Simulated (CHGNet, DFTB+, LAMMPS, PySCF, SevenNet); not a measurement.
**Cubic BN, cohesive energy**

Reference value: 6.76 eV/atom (measured, static lattice: zero-point vibration energy added; as tabulated in Mejia-Rodriguez and Trickey (2018), arXiv:1807.09216).

```json
[
 {"level (code)": "ExTeP BN.extep (LAMMPS)", "value (eV/atom)": "6.74", "cell (Å³/atom)": "5.63"},
 {"level (code)": "DFTB cp2k-nonscc (DFTB+)", "value (eV/atom)": "7.79", "cell (Å³/atom)": "6.34"},
 {"level (code)": "CHGNet 0.3.0", "value (eV/atom)": "6.64", "cell (Å³/atom)": "5.94"},
 {"level (code)": "SevenNet-0", "value (eV/atom)": "7.02", "cell (Å³/atom)": "5.93"},
 {"level (code)": "PBE (PySCF)", "value (eV/atom)": "6.92 ± 0.05", "cell (Å³/atom)": "5.96"},
 {"level (code)": "Hartree–Fock (PySCF)", "value (eV/atom)": "___", "cell (Å³/atom)": "5.81"},
 {"level (code)": "MP2 (PySCF)", "value (eV/atom)": "7.29 ± 0.1", "cell (Å³/atom)": "5.81"},
 {"level (code)": "CCSD (PySCF)", "value (eV/atom)": "___", "cell (Å³/atom)": "5.81"},
 {"level (code)": "CCSD(T) (PySCF)", "value (eV/atom)": "___", "cell (Å³/atom)": "5.85"}
]
```

Task: What belongs in the gaps?

Result: 
- Hartree–Fock (PySCF), value (eV/atom): 4.82 ± 0.09
- CCSD (PySCF), value (eV/atom): 6.80 ± 0.1
- CCSD(T) (PySCF), value (eV/atom): 6.94 ± 0.1

Errors against the reference: ExTeP BN.extep -0.02 eV/atom, DFTB cp2k-nonscc +1.03 eV/atom, CHGNet 0.3.0 -0.12 eV/atom, SevenNet-0 +0.26 eV/atom, PBE +0.16 eV/atom, Hartree–Fock -1.94 eV/atom, MP2 +0.53 eV/atom, CCSD +0.04 eV/atom, CCSD(T) +0.18 eV/atom.

Leaving aside ExTeP BN.extep (such potentials are often fitted to it), DFTB cp2k-nonscc (doubt noted below), CHGNet 0.3.0 (doubt noted below), SevenNet-0 (doubt noted below): Of the ranked levels CCSD (+0.04 eV/atom) comes nearest by its central value, but its bar overlaps those of PBE and CCSD(T), so the order of these three is not settled. Farthest off among them: Hartree–Fock (-1.94 eV/atom). Within 0.3 eV/atom: PBE, CCSD, CCSD(T).

A ± on a computed value is a rough bar: the spread of its extrapolation, a floor set from checks against published values, or a statistical error. DFTB cp2k-nonscc: the free atoms are run in the same model without spin. DFTB cp2k-nonscc: this tight-binding set is not self-consistent in the charges. CHGNet 0.3.0, SevenNet-0: free atoms can lie outside what these potentials were trained on. CHGNet 0.3.0: the energies of CHGNet 0.3.0 can hold anion corrections fitted to measured formation enthalpies. Each level is taken at its own relaxed cell.

Empirical potentials (ExTeP BN.extep) are fitted to chosen data: where that held the value shown, agreement is built in, and what lay outside the fit can be far off. Machine-learned potentials (CHGNet 0.3.0, SevenNet-0) are trained on DFT data: a solid inside that data is no test of them.

Differences are worked out from the printed values.
